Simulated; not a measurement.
## BeTe, first-principles data

BeTe:
```
BeTe
1.0
    0.00000     2.81571     2.81571
    2.81571     0.00000     2.81571
    2.81571     2.81571     0.00000
Be Te
1 1
Direct
  0.00000   0.00000   0.00000
  0.25000   0.25000   0.25000
```

Space group F-43m (No. 216), zinc blende; conventional cell a = b = c = 5.6314 Å, α = β = γ = 90.00°.

Method: plane-wave PAW HSE06. Geometry: relaxed at this level of theory. Other levels are named where they apply.

### Cell and energy

```json
{
 "volume_per_atom": "22.32 Å³",
 "density": "5.08 g/cm³"
}
```

### Electronic structure

```json
{
  "band_gap": "2.66 eV (indirect)",
  "valence_band_maximum": "at Γ",
  "conduction_band_minimum": "at X (3 equivalent valleys)",
  "smallest_direct_gap_on_the_standard_path": "4.47 eV",
  "Gap with spin–orbit coupling": "2.34 eV (at the special points and the edges found without it)"
}
```

### Mechanics

```json
{
 "Bulk modulus (Birch–Murnaghan fit)": "60.8 GPa",
 "Pressure derivative B′": "3.9"
}
```

### Charges

```json
{
 "bader_charges": "Be +1.53, Te -1.53 e"
}
```

Measured values beside these (the calculation is for a static lattice, so differences also hold thermal and zero-point effects unless the basis says static lattice):

| quantity | measured | HSE06 | basis and source |
|---|---|---|---|
| gap (eV) | 2.80 | 2.66 (2.34 with spin–orbit coupling) | temperature not stated; as given in arXiv:1807.05623 |
| a (Å) | 5.626 | 5.631 | temperature not stated; as given in Fabio Bernardini, Maria Peressi, Vincenzo Fiorentini, Physical review. B, Condensed matter (2000), arXiv:cond-mat/0007180 |
| B₀ (GPa) | 67.0 | 60.8 | room temperature; as given in arXiv:2303.01780 |

The HSE06 relaxation kept the symmetry of its start. The hybrid was solved on a coarse mesh, the path and, where they were found, the r²SCAN edge points; its band edges are the extreme levels among these. Spin–orbit coupling is left out wherever it is not named.

Potentials: the earlier of the program's two PAW sets. The files were generated under PBE; for other functionals the program regenerates the frozen cores, and for LDA and PBEsol the local potential too.
